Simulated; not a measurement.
# InH2F: a spread of methods and bases

How do the results and run time of InH2F respond when the settings are drawn wide?

Computed with an electronic-structure code, Gaussian basis. Level: the settings change from run to run.

1 further run of the same task is left out (set aside as unsound or not needed). Runs told in other sessions of the task aren't counted.

### Step 1. The molecule

The structure was relaxed beforehand with PBE0-D4 in a triple-zeta def2 set. In takes a core potential in def2 sets; no spin-orbit term is included.

4 atoms, charge 0, spin multiplicity 1.

Atoms are counted from 1 here; the program's logs count them from 0.

Bond lengths: In1–H2 1.702 Å, In1–H3 1.702 Å, In1–F4 1.961 Å. Angles: H2–In1–H3 139.1°, H2–In1–F4 110.4°, H3–In1–F4 110.4°.

### Step 2. B3LYP5/def2-SVPD

Set apart from the defaults: coordinates scaled by 1.12.

Input file in.yaml:

```yaml
crystal:
  periodic: [false, false, false]
  atoms:
    - {symbol: In, position_ang: [0.111057, 0.185477, -0.000661]}
    - {symbol: H, position_ang: [1.985956, -0.161062, 0.016123]}
    - {symbol: H, position_ang: [-1.079809, 1.674422, -0.021502]}
    - {symbol: F, position_ang: [-1.017204, -1.698849, 0.006028]}
basis:
  gaussian: {orbitals: def2-SVPD}
hamiltonian: {xc: {name: B3LYP5}}
scf: {omitted_lower_state_checks: [starts]}
```

Launch:

```sh
$ dft run in.yaml --threads 4 --pin off --events-out ev --progress --plain --max-ram 3916MiB
```

Log:

```text
Functional definition: B3LYP5
  name "B3LYP5"
  cite "Stephens, Devlin, Chabalowski & Frisch, J. Phys. Chem. 98, 11623 (1994) doi:10.1021/j100096a001"
  cite "Becke, Phys. Rev. A 38, 3098 (1988) doi:10.1103/PhysRevA.38.3098"
  cite "Lee, Yang & Parr, Phys. Rev. B 37, 785 (1988) doi:10.1103/PhysRevB.37.785"
  cite "Vosko, Wilk & Nusair, Can. J. Phys. 58, 1200 (1980) doi:10.1139/p80-159"
  parameter a0 = 0.2
  parameter ax = 0.72
  parameter ac = 0.81
  exchange = (1 - a0 - ax)*slater_x + ax*b88_x + a0*exact_x
  correlation = (1 - ac)*vwn5_c + ac*lyp_c
these checks for a lower state are left out or cut short: starts
702 factors; their error is unknown
mean field evaluation 1: about -7915.5404 eV, gradient 4.5e1 eV
mean field evaluation 2: about -7824.0718 eV, gradient 2.0e2 eV
mean field evaluation 4: about -7919.3236 eV, gradient 5.4e0 eV
mean field evaluation 8: about -7919.4584 eV, gradient 1.5e-1 eV
mean field -7919.45841406 eV, -291.0347287151 hartree, gradient 8.4e-5 eV, S^2 0.000000; 0 other end points of the search recorded, 0 dependent functions left out
reference -7919.45866577 eV, -291.0347379651 hartree; 16, 16 occupied and 55, 55 virtual orbitals, 702 factors
Total energy: -7919.45866577 eV, -291.0347379651 hartree
Checks for a lower state left out: starts
```

Run time: 0.55 s. Hardware: 4 threads of Arm Neoverse V1, shared host.

### Step 3. wB97X-V/def2-SVP

This run has charge +1, multiplicity 2, restricted open-shell orbitals.

Input file in.yaml:

```yaml
crystal:
  periodic: [false, false, false]
  atoms:
    - {symbol: In, position_ang: [0.099158, 0.165605, -0.000590]}
    - {symbol: H, position_ang: [1.773175, -0.143805, 0.014396]}
    - {symbol: H, position_ang: [-0.964115, 1.495020, -0.019198]}
    - {symbol: F, position_ang: [-0.908218, -1.516829, 0.005383]}
basis:
  gaussian: {orbitals: def2-SVP}
total_charge: 1
magnetization: {spin_polarized: false, initial_magnetization: 1}
hamiltonian: {xc: {name: wB97X-V}}
scf: {omitted_lower_state_checks: [starts]}
output: {forces: true}
```

Same command.

Log (excerpt; [...] marks lines left out):

```text
Functional definition: wB97X-V
  name "wB97X-V"
  cite "Mardirossian & Head-Gordon, Phys. Chem. Chem. Phys. 16, 9904 (2014) doi:10.1039/C3CP54374A"
  cite "Becke, J. Chem. Phys. 107, 8554 (1997) doi:10.1063/1.475007"
  cite "Vydrov & Van Voorhis, J. Chem. Phys. 133, 244103 (2010) doi:10.1063/1.3521275"
[...]
      + integral(e_c_pw_opposite_spin*poly(b97_u_opposite, cos0, cos1)) + vv10(b, c)
[...]
567 factors; integrals over basis functions are off by at most 4.1e-4 eV
147 factors; integrals over basis functions are off by at most 8.1e-6 eV
[...]
mean field -7907.97919751 eV, -290.6128752875 hartree, gradient 1.7e-5 eV, S^2 0.750000; 0 other end points of the search recorded, 0 dependent functions left out
[...]
reference -7907.97919533 eV, -290.6128752075 hartree; 16, 15 occupied and 34, 35 virtual orbitals, 567 factors
Total energy: -7907.97919533 eV, -290.6128752075 hartree
Atom 0 at     0.099158     0.165605    -0.000590 Å, force    -0.465241    -0.777318     0.002761 eV/Å
Atom 1 at     1.773175    -0.143805     0.014396 Å, force     0.576662     0.110168     0.003423 eV/Å
Atom 2 at    -0.964115     1.495020    -0.019198 Å, force    -0.175311     0.560469    -0.005806 eV/Å
Atom 3 at    -0.908218    -1.516829     0.005383 Å, force     0.063890     0.106680    -0.000379 eV/Å
Dipole moment:     0.389202     0.650000    -0.002308 e Å
Checks for a lower state left out: starts
```

It took 2.8 s on 4 threads of Arm Neoverse V1, shared host.

Largest force 0.906 eV/Å.

### Step 4. PBE0/def2-mTZVP

Set apart from the defaults: atoms shaken by 0.03 Å, high accuracy.

Input file in.yaml:

```yaml
crystal:
  periodic: [false, false, false]
  atoms:
    - {symbol: In, position_ang: [0.090296, 0.099069, -0.041073]}
    - {symbol: H, position_ang: [1.748976, -0.132864, 0.029320]}
    - {symbol: H, position_ang: [-0.983573, 1.483152, -0.062539]}
    - {symbol: F, position_ang: [-0.899413, -1.540294, -0.023019]}
basis:
  gaussian: {orbitals: def2-mTZVP}
hamiltonian: {xc: {name: PBE0}}
accuracy: high
scf: {omitted_lower_state_checks: [starts]}
output: {forces: true}
```

The command is unchanged.

Log (excerpt; [...] marks lines left out):

```text
Functional definition: PBE0
  name "PBE0"
  cite "Adamo & Barone, J. Chem. Phys. 110, 6158 (1999) doi:10.1063/1.478522"
  cite "Perdew, Burke & Ernzerhof, Phys. Rev. Lett. 77, 3865 (1996) doi:10.1103/PhysRevLett.77.3865"
  parent pbe
[...]
1252 factors; integrals over basis functions are off by at most 3.9e-9 eV
[...]
mean field -7921.79599947 eV, -291.1206333944 hartree, gradient 4.5e-8 eV, S^2 0.000000; 0 other end points of the search recorded, 0 dependent functions left out
[...]
reference -7921.79600338 eV, -291.1206335381 hartree; 16, 16 occupied and 45, 45 virtual orbitals, 1252 factors
Total energy: -7921.79600338 eV, -291.1206335381 hartree
Atom 0 at     0.090296     0.099069    -0.041073 Å, force    -0.088207     1.620670     0.053237 eV/Å
Atom 1 at     1.748976    -0.132864     0.029320 Å, force     0.497351    -0.090370    -0.014519 eV/Å
Atom 2 at    -0.983573     1.483152    -0.062539 Å, force     0.277815    -0.364604    -0.028584 eV/Å
Atom 3 at    -0.899413    -1.540294    -0.023019 Å, force    -0.686959    -1.165696    -0.010135 eV/Å
Dipole moment:     0.333476     0.477313    -0.020038 e Å
Checks for a lower state left out: starts
```

It took 1.5 s on 4 threads of Arm Neoverse V1, shared host.

Largest force 1.624 eV/Å, dipole 2.80 D.

### Step 5. All runs side by side

```tsv
level	charge	multiplicity	geometry	functions	energy (eV)	time
B3LYP5/def2-SVPD	0	1	scaled	71	-7919.459	0.55 s
wB97X-V/def2-SVP	1	2	relaxed	50	-7907.979	2.8 s
PBE0/def2-mTZVP	0	1	shaken	61	-7921.796	1.5 s
```

### Step 6. Outcome

| quantity | value |
| --- | --- |
| runs | 3 |
| quickest | B3LYP5/def2-SVPD, 0.55 s |
| slowest | wB97X-V/def2-SVP, 2.8 s |

The runs differ in state or geometry as well as level, so their energies can't be set against each other. Run time spans a factor of 5, from B3LYP5/def2-SVPD to wB97X-V/def2-SVP. The jobs differ in tasks and options as well as level.
